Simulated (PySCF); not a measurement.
# UB3LYP/STO-6G run of BHClO (SMILES O[B]Cl)

What is the vertical doublet–quartet gap of BHClO at UB3LYP/STO-6G? The job is set up through a Python script.

The calculation is run with PySCF 2.14.0.

6 further runs of the same task are left out: 6 set aside as unsound or not needed.

**1. Starting point**

The species is BHClO (4 atoms), meant as a doublet with charge 0. SMILES: `O[B]Cl`. The coordinates come from a PBE0-D4/def2-TZVP relaxation.

Bond lengths: O1–B2 1.334 Å, B2–Cl3 1.740 Å, O1–H4 0.961 Å. Angles: O1–B2–Cl3 122.2°, B2–O1–H4 113.5°.

**2. A single-point energy at UB3LYP/STO-6G**

run.py

```python
# O[B]Cl
from pyscf import gto, dft

system = gto.M(
    atom='''
O    0.545600   0.191100  -0.589300
B   -0.429900   0.065600   0.312600
Cl  -0.557200  -1.323200   1.352900
H    0.497000   1.006200  -1.096500
''',
    spin=1,
    basis='sto-6g',
    max_memory=1860,
    verbose=4,
)

ks = dft.UKS(system)
ks.xc = 'b3lyp'
ks.conv_tol = 1e-10
ks.grids.level = 5
ks.kernel()
if not ks.converged:
    ks = ks.newton().run(ks.mo_coeff, ks.mo_occ)

etot = ks.e_tot
print('Final energy', etot)
```

Started as:

```console
OMP_NUM_THREADS=1 python run.py
```

Log:

```text
PySCF version 2.14.0

[INPUT] num. atoms = 4
[INPUT] num. electrons = 31
[INPUT] charge = 0
[INPUT] spin (= nelec alpha-beta = 2S) = 1
[INPUT] symmetry False subgroup None
[INPUT] Mole.unit = angstrom
[INPUT] Symbol           X                Y                Z      unit          X                Y                Z       unit  Magmom
[INPUT]  1 O      0.545600000000   0.191100000000  -0.589300000000 AA    1.031034573563   0.361126662404  -1.113615605206 Bohr   0.0
[INPUT]  2 B     -0.429900000000   0.065600000000   0.312600000000 AA   -0.812393260951   0.123966033771   0.590728386539 Bohr   0.0
[INPUT]  3 Cl    -0.557200000000  -1.323200000000   1.352900000000 AA   -1.052955396608  -2.500485608024   2.556610473924 Bohr   0.0
[INPUT]  4 H      0.497000000000   1.006200000000  -1.096500000000 AA    0.939193883909   1.901442426537  -2.072084695586 Bohr   0.0

nuclear repulsion = 76.699725487475
number of shells = 12
number of NR pGTOs = 120
number of NR cGTOs = 20
basis = sto-6g
ecp = {}

******** <class 'pyscf.dft.uks.UKS'> ********
method = UKS
initial guess = minao
damping factor = 0
level_shift factor = 0
DIIS = <class 'pyscf.scf.diis.CDIIS'>
diis_start_cycle = 1
diis_space = 8
diis_damp = 0
SCF conv_tol = 1e-10
SCF conv_tol_grad = None
SCF max_cycles = 50
direct_scf = True
direct_scf_tol = 1e-13
number electrons alpha = 16  beta = 15
XC library pyscf.dft.libxc version 7.0.0
    S. Lehtola, C. Steigemann, M. J.T. Oliveira, and M. A.L. Marques.,  SoftwareX 7, 1–5 (2018)
XC functionals = b3lyp
    P. J. Stephens, F. J. Devlin, C. F. Chabalowski, and M. J. Frisch.,  J. Phys. Chem. 98, 11623 (1994)
radial grids:
    Treutler-Ahlrichs [JCP 102, 346 (1995); DOI:10.1063/1.469408] (M4) radial grids

becke partition: Becke, JCP 88, 2547 (1988); DOI:10.1063/1.454033
pruning grids: <function nwchem_prune>
grids dens level: 5
symmetrized grids: False
atomic radii adjust function: <function treutler_atomic_radii_adjust>
small_rho_cutoff = 0
Set gradient conv threshold to 1e-05
tot grids = 152728
init E= -559.04392315955
[... the frontier-level lines of each cycle are left out ...]


cycle= 1 E= -558.801581901889  delta_E= 0.242  |g|= 0.348  |ddm|=  1.9
cycle= 2 E= -558.635401178642  delta_E= 0.166  |g|= 0.687  |ddm|= 1.15
cycle= 3 E= -558.888490456699  delta_E= -0.253  |g|= 0.0367  |ddm|= 0.724
cycle= 4 E= -558.889825834896  delta_E= -0.00134  |g|= 0.0161  |ddm|= 0.115
cycle= 5 E= -558.890066145124  delta_E= -0.00024  |g|= 0.00206  |ddm|= 0.0337
cycle= 6 E= -558.890073780902  delta_E= -7.64e-06  |g|= 0.000602  |ddm|= 0.00756
cycle= 7 E= -558.890074506755  delta_E= -7.26e-07  |g|= 0.000122  |ddm|= 0.00235
cycle= 8 E= -558.890074540786  delta_E= -3.4e-08  |g|= 1.97e-05  |ddm|= 0.000488
cycle= 9 E= -558.890074541672  delta_E= -8.85e-10  |g|= 3.25e-06  |ddm|= 8.53e-05
cycle= 10 E= -558.890074541686  delta_E= -1.43e-11  |g|= 4.08e-07  |ddm|= 1.03e-05
Extra cycle  E= -558.890074541686  delta_E=    0  |g|= 5.1e-07  |ddm|= 1.14e-06
converged SCF energy = -558.890074541686  <S^2> = 0.75222233  2S+1 = 2.0022211
Final energy -558.8900745416859
```

Wall time 4.8 s (1 thread of Intel Xeon Platinum 8488C (Sapphire Rapids), shared host); peak memory 0.21 GiB.

**3. The quartet, same level**

start.xyz

```xyz
4

O      0.545600     0.191100    -0.589300
B     -0.429900     0.065600     0.312600
Cl    -0.557200    -1.323200     1.352900
H      0.497000     1.006200    -1.096500
```

run.py

```python
from pyscf import gto, dft

mol = gto.M(
    atom='start.xyz',
    charge=0,
    spin=3,
    basis='sto-6g',
    max_memory=1860,
    verbose=3,
)

ks = dft.UKS(mol, xc='b3lyp')
ks.grids.level = 5
ks.conv_tol = 1e-10
ks.kernel()
if not ks.converged:
    ks = ks.newton().run(ks.mo_coeff, ks.mo_occ)

e_final = ks.e_tot
print('E = %.10f Eh' % e_final)
```

Started as:

```console
OMP_NUM_THREADS=1 python run.py
```

Log:

```text
WARN: HOMO 0.0236550284231773 >= LUMO -0.400946677593401

WARN: HOMO 0.105281099825415 >= LUMO -0.0727341635280168

WARN: HOMO 0.0398792653839009 >= LUMO -0.187812479801703

WARN: HOMO 0.0305248204021634 >= LUMO -0.182913766620716

WARN: HOMO 0.0304041866673714 >= LUMO -0.183422135526134

WARN: HOMO 0.0299849497729076 >= LUMO -0.184846022330939

WARN: HOMO 0.0294714760255166 >= LUMO -0.184938313351024

WARN: HOMO 0.0295355394479904 >= LUMO -0.184888468670268

WARN: HOMO 0.0295429640642512 >= LUMO -0.18488309944436

WARN: HOMO 0.0295422732148036 >= LUMO -0.184884020719649

WARN: HOMO 0.0295424103000147 >= LUMO -0.18488379637421

WARN: HOMO 0.0295424341659866 >= LUMO -0.184883764860325

converged SCF energy = -558.613519670374  <S^2> = 3.7512673  2S+1 = 4.0006336
E = -558.6135196704 Eh
```

Wall time 5.1 s (1 thread of Intel Xeon Platinum 8488C (Sapphire Rapids), shared host); peak memory 0.21 GiB.

**4. Outcome**

At UB3LYP/STO-6G:

| quantity | value |
| --- | --- |
| doublet: total energy | -558.89007 Eh |
| doublet: dipole moment | 3.24 D |
| doublet: HOMO energy (highest over α and β) | -3.12 eV |
| doublet: LUMO energy (lowest over α and β) | 1.66 eV |
| doublet: ⟨S²⟩ | 0.752 |
| quartet: total energy | -558.61352 Eh |
| quartet: dipole moment | 3.21 D |
| quartet: HOMO energy (highest over α and β) | 0.80 eV |
| quartet: ⟨S²⟩ | 3.751 |
| vertical energy of the quartet above the doublet | 7.525 eV |

At this shape the quartet lies 7.53 eV (726 kJ/mol) above the doublet. In a minimal basis such a difference can be off by several eV, whatever the method.
